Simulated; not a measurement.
Question: YN (rock salt, space group No. 225) is relaxed with plane-wave PAW PBE. What lattice parameters of the conventional cell result?

Answer: a = 4.906 Å.

Question: Is it a metal or does it have a gap at this level?

Answer: A gap of 0.21 eV, indirect.

Measured, for comparison: a (Å) 4.877 [temperature not stated; as given in G. Soto, M.G. Moreno-Armenta, A. Reyes-Serrato, Computational Materials Science (2007), arXiv:cond-mat/0703568] against 4.906. The calculation is for a static lattice.

Space group Fm-3m (rock salt). The cell was relaxed with PBE under the symmetry of its start. No spin polarisation was allowed. Spin–orbit coupling is left out wherever it is not named.

Potentials: the later of the program's two PAW sets.
